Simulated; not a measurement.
Results of PBEsol+SOC (PAW) for ZnGa2Se4 (I-4, No. 82; cell taken from a computed entry).

Settings: plane-wave cutoff 520 eV, 10×10×10 k mesh, Fermi–Dirac smearing 0.01 eV, PAW data made under PBE.

Cell (relaxed with PBEsol):

```yaml
crystal:
  lattice:
    - [-2.75345, 2.75345, 5.42868]
    - [2.75345, -2.75345, 5.42868]
    - [2.75345, 2.75345, -5.42868]
  atoms:
    - { symbol: Zn, position: [0.50000, 0.50000, 0.00000] }
    - { symbol: Ga, position: [0.25000, 0.75000, 0.50000] }
    - { symbol: Ga, position: [0.00000, 0.00000, 0.00000] }
    - { symbol: Se, position: [0.63424, 0.12943, 0.03249] }
    - { symbol: Se, position: [0.87057, 0.90306, 0.50481] }
    - { symbol: Se, position: [0.09694, 0.60176, 0.96751] }
    - { symbol: Se, position: [0.39824, 0.36576, 0.49519] }
```

**Question.** Estimate the band gap that the calculation returns.

**Answer.** 
- band gap = 1.32 eV (direct)

Measured, for comparison: band gap 2.2 eV (temperature not stated, the source names no phase, not corrected to a static lattice; as tabulated in Kim et al. (2020), doi:10.1038/s41597-020-00723-8). Computed (rounded) less measured: band gap -0.88 eV.

Computed values are for the static lattice.

The result took very roughly 30 core-minutes.
